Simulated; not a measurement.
# CH4S (triplet): correlated methods under varied settings at distance C1–H5 along a hydrogen transfer = 1.450 Å

What do other methods and options give for CH4S (triplet) at this geometry, and how long do they take?

The runs use an electronic-structure code, Gaussian basis; the settings change from run to run.

7 further runs of the same task are left out: 7 that didn't finish.

### 1 The system

The geometry derives from fragments relaxed apart (PBE0/def2-TZVP) and kept rigid, so it is no stationary point. A hydrogen atom is moved between rigid fragments.

6 atoms, charge 0, spin multiplicity 3.

Atoms are counted from 1 here; the program's logs count them from 0.

Bond lengths: C1–H2 1.090 Å, C1–H3 1.090 Å, C1–H4 1.090 Å, H5–S6 1.380 Å. Angles: H2–C1–H3 109.5°, H2–C1–H4 109.5°, H3–C1–H4 109.5°.

As a file:

```
C    -1.89383    0.00000    0.00000
H    -2.25703    1.02730    0.00000
H    -2.25703   -0.51365    0.88967
H    -2.25703   -0.51365   -0.88967
H    -0.44383    0.00000    0.00000
S     0.93617    0.00000    0.00000
```

### 2 CCSD on ROHF/cc-pVDZ

Contents of in.yaml:

```yaml
crystal:
  periodic: [false, false, false]
  atoms:
    - {symbol: C, position_ang: [-1.893827, 0.000000, 0.000000]}
    - {symbol: H, position_ang: [-2.257033, 1.027301, 0.000000]}
    - {symbol: H, position_ang: [-2.257033, -0.513650, 0.889668]}
    - {symbol: H, position_ang: [-2.257032, -0.513650, -0.889669]}
    - {symbol: H, position_ang: [-0.443827, 0.000000, 0.000000]}
    - {symbol: S, position_ang: [0.936173, 0.000000, 0.000000]}
basis:
  gaussian: {orbitals: cc-pVDZ}
magnetization: {spin_polarized: false, initial_magnetization: 2}
correlation: {method: ccsd, electrons: outside_noble_gas}
scf: {omitted_lower_state_checks: [cluster_reference]}
output: {forces: true}
```

Launch:

```bash
dft run in.yaml --threads 1 --pin off --events-out ev --progress --plain --max-ram 2393MiB
```

Log, cut to the lines that bear on the results:

```text
Functional definition: HF
  name "HF"
  cite "Fock, Z. Phys. 61, 126 (1930) doi:10.1007/BF01340294"
  parent pbe
[...]
500 factors; integrals over basis functions are off by at most 1.1e-3 eV
[...]
mean field -11908.09311020 eV, -437.6143502046 hartree, gradient 2.6e-6 eV, S^2 2.000000; 6 other end points of the search recorded, 0 dependent functions left out
6 core orbitals not correlated: weight in the atoms' cores, before any rotation towards them, 1.000 or more for the frozen orbitals, at most 0.000 for the correlated occupied ones
reference -11908.09311020 eV, -437.6143502046 hartree; 8, 6 occupied and 38, 40 virtual orbitals, 500 factors
second order -7.12701459 eV of doubles, -0.17012306 eV of singles
cycle   1  -8.08948286 eV  change   -7.9e-1 eV  update   6.5e-2
[...]
cycle   5  -8.39495499 eV  change   -3.3e-9 eV  update   1.7e-9
[...]
Total energy: -11916.48806520 eV, -437.9228591102 hartree
Atom 0 at    -1.893827     0.000000     0.000000 Å, force    -1.170513     0.046802    -0.000000 eV/Å
Atom 1 at    -2.257033     1.027301     0.000000 Å, force     0.357270     0.628509     0.000000 eV/Å
Atom 2 at    -2.257033    -0.513650     0.889668 Å, force     0.360229    -0.334222     0.546125 eV/Å
Atom 3 at    -2.257032    -0.513650    -0.889669 Å, force     0.360229    -0.334221    -0.546125 eV/Å
Atom 4 at    -0.443827     0.000000     0.000000 Å, force    -2.648936    -0.001373    -0.000000 eV/Å
Atom 5 at     0.936173     0.000000     0.000000 Å, force     2.741722    -0.005496     0.000000 eV/Å
Dipole moment:    -0.361089    -0.000088    -0.000000 e Å
Checks for a lower state left out: cluster_reference
```

It took 9.5 s on 1 thread of Arm Neoverse V1, shared host.

From the report: correlation -8.3950 eV; T1 0.023; largest double amplitude 0.06.

### 3 MP2 on ROHF/6-31G*

Edit in.yaml of step 2 so:

```diff
@@ -10,6 +10,5 @@
 basis:
-  gaussian: {orbitals: cc-pVDZ}
+  gaussian: {orbitals: "6-31G*"}
 magnetization: {spin_polarized: false, initial_magnetization: 2}
-correlation: {method: ccsd, electrons: outside_noble_gas}
-scf: {omitted_lower_state_checks: [cluster_reference]}
+correlation: {method: mp2, electrons: all}
 output: {forces: true}
```

Same command.

Log, cut to the lines that bear on the results:

```text
Functional definition: HF
  name "HF"
  cite "Fock, Z. Phys. 61, 126 (1930) doi:10.1007/BF01340294"
  parent pbe
[...]
436 factors; integrals over basis functions are off by at most 8.2e-4 eV
[...]
mean field -11907.33020885 eV, -437.5863140971 hartree, gradient 1.6e-6 eV, S^2 2.000000; 6 other end points of the search recorded, 0 dependent functions left out
[...]
reference -11907.33020885 eV, -437.5863140971 hartree; 14, 12 occupied and 28, 30 virtual orbitals, 436 factors
second order -6.57507575 eV of doubles, -0.16746531 eV of singles
[...]
Total energy: -11914.07274991 eV, -437.8340979105 hartree
Atom 0 at    -1.893827     0.000000     0.000000 Å, force    -1.269996     0.051166    -0.000000 eV/Å
Atom 1 at    -2.257033     1.027301     0.000000 Å, force     0.529154     0.176423     0.000000 eV/Å
Atom 2 at    -2.257033    -0.513650     0.889668 Å, force     0.531068    -0.110361     0.156259 eV/Å
Atom 3 at    -2.257032    -0.513650    -0.889669 Å, force     0.531068    -0.110361    -0.156259 eV/Å
Atom 4 at    -0.443827     0.000000     0.000000 Å, force    -3.113269    -0.000995    -0.000001 eV/Å
Atom 5 at     0.936173     0.000000     0.000000 Å, force     2.791976    -0.005870     0.000000 eV/Å
Dipole moment:    -0.416556    -0.000110    -0.000000 e Å
```

It took 1.6 s on 1 thread of Arm Neoverse V1, shared host.

### 4 CCSDT(Q)/B on UHF/STO-3G

Edit in.yaml of step 3 so:

```diff
@@ -10,5 +10,6 @@
 basis:
-  gaussian: {orbitals: "6-31G*"}
-magnetization: {spin_polarized: false, initial_magnetization: 2}
-correlation: {method: mp2, electrons: all}
+  gaussian: {orbitals: STO-3G}
+magnetization: {spin_polarized: true, initial_magnetization: 2}
+correlation: {method: ccsdt_q_b, electrons: outside_noble_gas}
+scf: {lower_state_search: off}
 output: {forces: true}
```

Launched as before.

Log, cut to the lines that bear on the results:

```text
Functional definition: HF
  name "HF"
  cite "Fock, Z. Phys. 61, 126 (1930) doi:10.1007/BF01340294"
  parent pbe
[...]
287 factors; integrals over basis functions are off by at most 8.3e-8 eV
[...]
mean field -11776.39234635 eV, -432.7744364030 hartree, gradient 1.1e-6 eV, S^2 2.037895; 0 other end points of the search recorded, 0 dependent functions left out
6 core orbitals not correlated: weight in the atoms' cores, before any rotation towards them, 1.000 or more for the frozen orbitals, at most 0.000 for the correlated occupied ones
reference -11776.39234635 eV, -432.7744364030 hartree; 8, 6 occupied and 4, 6 virtual orbitals, 287 factors
second order -1.61116777 eV of doubles, -0.00000000 eV of singles
cycle   1  -2.04977198 eV  change   -4.4e-1 eV  update   5.3e-2
[...]
cycle   5  -2.35660475 eV  change   8.4e-10 eV  update   1.3e-9
perturbative correction -0.00144318 eV, -0.0000530359 hartree
[...]
Total energy: -11778.75039428 eV, -432.8610930661 hartree
Atom 0 at    -1.893827     0.000000     0.000000 Å, force     0.001906     0.007803     0.000000 eV/Å
Atom 1 at    -2.257033     1.027301     0.000000 Å, force     0.088180     0.940637     0.000000 eV/Å
Atom 2 at    -2.257033    -0.513650     0.889668 Å, force     0.091253    -0.473333     0.812602 eV/Å
Atom 3 at    -2.257032    -0.513650    -0.889669 Å, force     0.091253    -0.473332    -0.812602 eV/Å
Atom 4 at    -0.443827     0.000000     0.000000 Å, force    -3.896090     0.000234    -0.000001 eV/Å
Atom 5 at     0.936173     0.000000     0.000000 Å, force     3.623498    -0.002009     0.000001 eV/Å
Dipole moment:    -0.125298     0.000169    -0.000000 e Å
Checks for a lower state left out: starts, cluster_reference, orbital_swaps, neighbouring_geometries, increment
```

Run time: 24 s. Hardware: 1 thread of Arm Neoverse V1, shared host; peak memory 0.37 GiB.

From the report: ⟨S²⟩ of the determinant 2.038 (pure triplet: 2.00); correlation -2.3580 eV; T1 0.009; largest double amplitude 0.10.

### 5 All runs side by side

Where basis and cores are those of an earlier UCCSDT(Q)/cc-pVDZ run (-11916.7151 eV), and the state is the same kind, the miss against it is given.

| level | correlated | functions | energy (eV) | from UCCSDT(Q) (meV) | time |
| --- | --- | --- | --- | --- | --- |
| CCSD on ROHF/cc-pVDZ | outside noble gas | 52 | -11916.4881 | 227.0 | 9.5 s |
| MP2 on ROHF/6-31G* | all | 42 | -11914.0727 |  | 1.6 s |
| CCSDT(Q)/B on UHF/STO-3G | outside noble gas | 18 | -11778.7504 |  | 24 s |

### 6 What came out

| quantity | value |
| --- | --- |
| runs | 3 |
| quickest | MP2 on ROHF/6-31G*, 1.6 s |
| slowest | CCSDT(Q)/B on UHF/STO-3G, 24 s |

Total energies in different bases, with other cores or another treatment of relativity can't be set against each other. CCSDT(Q)/B on UHF/STO-3G took 14 times as long as MP2 on ROHF/6-31G*; the jobs differ in more than the method.
